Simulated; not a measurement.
# AlHO (singlet): one geometry, many settings at distance Al1–O2 = 1.962 Å

What do other methods and options give for AlHO (singlet) at this geometry, and how long do they take?

The runs use an electronic-structure code, Gaussian basis; the settings change from run to run.

43 further runs of the same task are left out: 21 for a known fault of the program, 16 that didn't finish, 6 set aside as unsound or not needed.

**1. What is computed**

The geometry derives from a PBE0/def2-TZVP stationary point (not a proven minimum). One bond is set to the value named and the two fragments are kept rigid.

3 atoms, charge 0, spin multiplicity 1.

Atoms are counted from 1 here; the program's logs count them from 0.

Bond lengths: Al1–O2 1.962 Å, Al1–H3 1.568 Å. Angles: O2–Al1–H3 180.0°.

**2. CISD/6-31G**

in.yaml

```yaml
crystal:
  periodic: [false, false, false]
  atoms:
    - {symbol: Al, position_ang: [0.000000, 0.000000, 0.131222]}
    - {symbol: O, position_ang: [0.000000, 0.000000, -1.830778]}
    - {symbol: H, position_ang: [0.000000, 0.000000, 1.699557]}
basis:
  gaussian: {orbitals: 6-31G}
correlation: {active_space: {ras: {orbitals: [5, 0, 13], electrons: 10, max_holes: 2, max_particles: 2}, fixed_orbitals: true}}
accuracy: high
output: {forces: true}
```

On the command line:

```bash
dft run in.yaml --threads 1 --pin off --events-out ev --progress --plain --max-ram 2393MiB
```

The program printed:

```text
Functional definition: HF
  name "HF"
  cite "Fock, Z. Phys. 61, 126 (1930) doi:10.1007/BF01340294"
  parent pbe
  exchange = exact_x
  correlation = 0
467 factors; integrals over basis functions are off by at most 2.4e-9 eV
mean field evaluation 1: about -8622.7424 eV, gradient 5.5e1 eV
mean field evaluation 2: about -8622.7434 eV, gradient 5.5e1 eV
mean field evaluation 4: about -8631.0224 eV, gradient 6.2e0 eV
mean field evaluation 8: about -8631.3291 eV, gradient 5.4e-1 eV
mean field evaluation 16: about -8631.3397 eV, gradient 1.3e-7 eV
mean field evaluation 32: about -8631.3388 eV, gradient 1.9e-1 eV
mean field -8631.33966103 eV, -317.1958820109 hartree, gradient 1.5e-8 eV, S^2 0.000000; 2 other end points of the search recorded, 0 dependent functions left out
reference -8631.33966103 eV, -317.1958820109 hartree; 11, 11 occupied and 13, 13 virtual orbitals, 467 factors
state -8636.56233169 eV, -317.3878116173 hartree
the calculation of the forces begins
Total energy: -8636.56233169 eV, -317.3878116173 hartree
Atom 0 at     0.000000     0.000000     0.131222 Å, force     0.000000     0.000000    -5.987867 eV/Å
Atom 1 at     0.000000     0.000000    -1.830778 Å, force    -0.000000    -0.000000     5.555425 eV/Å
Atom 2 at     0.000000     0.000000     1.699557 Å, force    -0.000000    -0.000000     0.432442 eV/Å
Dipole moment:    -0.000000    -0.000000     1.019620 e Å
```

Run time: 0.87 s. Hardware: 1 thread of Arm Neoverse V1, shared host.

From the report: 1,764 determinants.

**3. CASCI(4,4)/6-31G**

in.yaml

```yaml
crystal:
  periodic: [false, false, false]
  atoms:
    - {symbol: Al, position_ang: [0.000000, 0.000000, 0.131222]}
    - {symbol: O, position_ang: [0.000000, 0.000000, -1.830778]}
    - {symbol: H, position_ang: [0.000000, 0.000000, 1.699557]}
basis:
  gaussian: {orbitals: 6-31G}
correlation: {active_space: {window: {electrons: 4, orbitals: 4}, fixed_orbitals: true}}
```

The command is unchanged.

The program printed:

```text
Functional definition: HF
  name "HF"
  cite "Fock, Z. Phys. 61, 126 (1930) doi:10.1007/BF01340294"
  parent pbe
  exchange = exact_x
  correlation = 0
245 factors; integrals over basis functions are off by at most 1.4e-4 eV
mean field evaluation 1: about -8622.7430 eV, gradient 5.5e1 eV
mean field evaluation 2: about -8622.7439 eV, gradient 5.5e1 eV
mean field evaluation 4: about -8631.0225 eV, gradient 6.2e0 eV
mean field evaluation 8: about -8631.3290 eV, gradient 5.3e-1 eV
mean field evaluation 16: about -8624.6083 eV, gradient 1.9e1 eV
mean field evaluation 32: about -8631.2356 eV, gradient 1.9e0 eV
mean field -8631.33953421 eV, -317.1958773501 hartree, gradient 8.6e-6 eV, S^2 0.000000; 2 other end points of the search recorded, 0 dependent functions left out
reference -8631.33953421 eV, -317.1958773501 hartree; 11, 11 occupied and 13, 13 virtual orbitals, 245 factors
state -8631.78099534 eV, -317.2121007474 hartree
Total energy: -8631.78099534 eV, -317.2121007474 hartree
```

Run time: 0.15 s. Hardware: 1 thread of Arm Neoverse V1, shared host.

From the report: 20 determinants; active occupations 1.97, 1.97, 0.03, 0.03.

**4. MRCISD+Q(relaxed)(16,8)/STO-3G**

in.yaml: that of step 3 with these lines changed.

```diff
@@ -7,3 +7,6 @@
 basis:
-  gaussian: {orbitals: 6-31G}
-correlation: {active_space: {window: {electrons: 4, orbitals: 4}, fixed_orbitals: true}}
+  gaussian: {orbitals: STO-3G}
+hamiltonian: {pseudopotentials: {relativity: scalar}}
+correlation: {method: fic_mrcisd_q_relaxed, electrons: all, active_space: {window: {electrons: 16, orbitals: 8}}}
+accuracy: high
+scf: {lower_state_search: light}
```

The command is unchanged.

The program printed, shortened:

```text
Functional definition: HF
  name "HF"
  cite "Fock, Z. Phys. 61, 126 (1930) doi:10.1007/BF01340294"
  parent pbe
[...]
241 factors; integrals over basis functions are off by at most 5.3e-9 eV
[...]
mean field -8534.55999251 eV, -313.6392947921 hartree, gradient 3.6e-9 eV, S^2 0.000000; 4 other end points of the search recorded, 0 dependent functions left out; unrestricted orbitals would lower it
reference -8534.55999251 eV, -313.6392947921 hartree; 11, 11 occupied and 4, 4 virtual orbitals, 241 factors
state -8534.55999251 eV, -313.6392947921 hartree
contracted CI cycle   1: correlation 0.00000000 eV, 0.0000000000 hartree, residual 1.08e1 eV
contracted CI cycle   2: correlation -2.44032359 eV, -0.0896802378 hartree, residual 4.09e0 eV
contracted CI cycle   3: correlation -3.04244116 eV, -0.1118076504 hartree, residual 2.69e0 eV
contracted CI cycle   4: correlation -3.31421603 eV, -0.1217951925 hartree, residual 1.90e0 eV
[...]
contracted CI cycle  14: correlation -3.41378688 eV, -0.1254543540 hartree, residual 1.72e-4 eV
contracted CI cycle  15: correlation -3.41378688 eV, -0.1254543540 hartree, residual 5.21e-5 eV
contracted CI cycle  16: correlation -3.41378688 eV, -0.1254543540 hartree, residual 2.25e-5 eV
contracted CI cycle  17: correlation -3.41378688 eV, -0.1254543540 hartree, residual 8.56e-6 eV
contracted CI cycle  18: correlation -3.41378688 eV, -0.1254543540 hartree, residual 3.37e-6 eV
contracted CI cycle  19: correlation -3.41378688 eV, -0.1254543540 hartree, residual 1.60e-6 eV
contracted CI cycle  20: correlation -3.41378688 eV, -0.1254543540 hartree, residual 4.85e-7 eV
contracted CI cycle  21: correlation -3.41378688 eV, -0.1254543540 hartree, residual 1.69e-7 eV
state -8534.55999251 eV, -313.6392947921 hartree; corrected -8539.13208689 eV, -313.8073161616 hartree
WARN: 8 active orbitals are nearly empty or full. The corrections depend on them more than the energy does, and are more stable in an active space without them
Total energy: -8539.13208689 eV, -313.8073161616 hartree
Relativity: scalar
```

Run time: 1.8 s. Hardware: 1 thread of Arm Neoverse V1, shared host.

From the report: 1 determinant; active occupations 2.00, 2.00, 2.00, 2.00, 2.00, 2.00, 2.00, 2.00. The report marks this result as in doubt.

**5. MP2 on RHF/6-31G**

in.yaml

```yaml
crystal:
  periodic: [false, false, false]
  atoms:
    - {symbol: Al, position_ang: [0.000000, 0.000000, 0.131222]}
    - {symbol: O, position_ang: [0.000000, 0.000000, -1.830778]}
    - {symbol: H, position_ang: [0.000000, 0.000000, 1.699557]}
basis:
  gaussian: {orbitals: 6-31G}
magnetization: {spin_polarized: false}
correlation: {method: mp2, electrons: valence}
```

Same command.

The program printed, shortened:

```text
Functional definition: HF
  name "HF"
  cite "Fock, Z. Phys. 61, 126 (1930) doi:10.1007/BF01340294"
  parent pbe
[...]
245 factors; integrals over basis functions are off by at most 1.4e-4 eV
[...]
mean field -8631.33953421 eV, -317.1958773501 hartree, gradient 8.6e-6 eV, S^2 0.000000; 2 other end points of the search recorded, 0 dependent functions left out; unrestricted orbitals would lower it
6 core orbitals not correlated: weight in the atoms' cores, before any rotation towards them, 1.000 or more for the frozen orbitals, at most 0.000 for the correlated occupied ones
reference -8631.33953421 eV, -317.1958773501 hartree; 5, 5 occupied and 13, 13 virtual orbitals, 245 factors
second order -5.62744841 eV of doubles, -0.00000000 eV of singles
Total energy: -8636.96698262 eV, -317.4026822649 hartree
```

Wall time 0.15 s (1 thread of Arm Neoverse V1, shared host).

**6. BCCD(T) on RHF/def2-SVPD**

in.yaml: that of step 5 with these lines changed.

```diff
@@ -7,4 +7,6 @@
 basis:
-  gaussian: {orbitals: 6-31G}
+  gaussian: {orbitals: def2-SVPD}
 magnetization: {spin_polarized: false}
-correlation: {method: mp2, electrons: valence}
+correlation: {method: bccd_t, electrons: all}
+accuracy: high
+scf: {lower_state_search: off}
```

Launched as before.

The program printed, shortened:

```text
Functional definition: HF
  name "HF"
  cite "Fock, Z. Phys. 61, 126 (1930) doi:10.1007/BF01340294"
  parent pbe
[...]
937 factors; integrals over basis functions are off by at most 2.7e-9 eV
[...]
mean field -8629.18158329 eV, -317.1165741164 hartree, gradient 8.4e-8 eV, S^2 0.000000; 0 other end points of the search recorded, 0 dependent functions left out
reference -8629.18158329 eV, -317.1165741164 hartree; 11, 11 occupied and 44, 44 virtual orbitals, 937 factors
second order -8.59116159 eV of doubles, -0.00000000 eV of singles
cycle   1  -7.41214886 eV  change     1.2e0 eV  update   2.3e-1
[...]
cycle  28  -8.36502541 eV  change  -3.8e-10 eV  update  6.1e-10
perturbative correction -0.67198269 eV, -0.0246949083 hartree
Total energy: -8638.21859138 eV, -317.4486780383 hartree
Checks for a lower state left out: stability, starts, cluster_reference, orbital_swaps, neighbouring_geometries, increment
```

It took 3.6 s on 1 thread of Arm Neoverse V1, shared host.

From the report: correlation -9.0370 eV; largest double amplitude 0.07.

**7. BCCD(T) on RHF/pcseg-2**

in.yaml: that of step 6 with these lines changed.

```diff
@@ -7,6 +7,6 @@
 basis:
-  gaussian: {orbitals: def2-SVPD}
+  gaussian: {orbitals: pcseg-2}
 magnetization: {spin_polarized: false}
-correlation: {method: bccd_t, electrons: all}
+correlation: {method: bccd_t, electrons: valence, diis_vectors: 4}
 accuracy: high
-scf: {lower_state_search: off}
+output: {forces: true}
```

The command is unchanged.

The program printed, shortened:

```text
Functional definition: HF
  name "HF"
  cite "Fock, Z. Phys. 61, 126 (1930) doi:10.1007/BF01340294"
  parent pbe
[...]
1159 factors; integrals over basis functions are off by at most 4.3e-9 eV
[...]
mean field -8633.54866130 eV, -317.2770612734 hartree, gradient 1.1e-8 eV, S^2 0.000000; 2 other end points of the search recorded, 0 dependent functions left out; unrestricted orbitals would lower it
6 core orbitals not correlated: weight in the atoms' cores, before any rotation towards them, 1.000 or more for the frozen orbitals, at most 0.000 for the correlated occupied ones
reference -8633.54866130 eV, -317.2770612734 hartree; 5, 5 occupied and 67, 67 virtual orbitals, 1159 factors
second order -9.35152719 eV of doubles, -0.00000000 eV of singles
cycle   1  -8.24360540 eV  change     1.1e0 eV  update   2.1e-1
[...]
cycle  30  -9.08952921 eV  change  -7.4e-10 eV  update   1.2e-9
perturbative correction -0.73227144 eV, -0.0269104792 hartree
[...]
Total energy: -8643.37046195 eV, -317.6380057899 hartree
Atom 0 at     0.000000     0.000000     0.131222 Å, force     0.000000     0.000000    -6.118354 eV/Å
Atom 1 at     0.000000     0.000000    -1.830778 Å, force     0.000000     0.000000     6.163422 eV/Å
Atom 2 at     0.000000     0.000000     1.699557 Å, force    -0.000000    -0.000000    -0.045068 eV/Å
Dipole moment:    -0.000000    -0.000000     1.064294 e Å
```

It took 24 s on 1 thread of Arm Neoverse V1, shared host; peak memory 0.56 GiB.

From the report: correlation -9.8218 eV; largest double amplitude 0.08.

**8. All runs side by side**

Where basis and cores are those of an earlier FCI/6-31G run (-8637.5657 eV), and the state is the same kind, the miss against it is given. † marks a result that the program doubts.

```tsv
level	correlated	functions	energy (eV)	from FCI (meV)	time
CISD/6-31G	outside noble gas	24	-8636.5623	1003.4	0.87 s
CASCI(4,4)/6-31G		24	-8631.7810	5784.7	0.15 s
MRCISD+Q(relaxed)(16,8)/STO-3G (relativity set) †	all	15	-8539.1321		1.8 s
MP2 on RHF/6-31G	valence	24	-8636.9670	598.7	0.15 s
BCCD(T) on RHF/def2-SVPD	all	55	-8638.2186		3.6 s
BCCD(T) on RHF/pcseg-2	valence	78	-8643.3705		24 s
```

**9. What came out**

```
quantity                         value
    runs                             6
quickest      CASCI(4,4)/6-31G, 0.15 s
 slowest  BCCD(T) on RHF/pcseg-2, 24 s
```

**Reading.** Total energies in different bases, with other cores or another treatment of relativity can't be set against each other. BCCD(T) on RHF/pcseg-2 took 157 times as long as CASCI(4,4)/6-31G; the jobs differ in more than the method. Among the correlated runs with a miss given, it spans +599 to +1003 meV. Hartree-Fock, CASSCF and CASCI lack dynamic correlation by design.
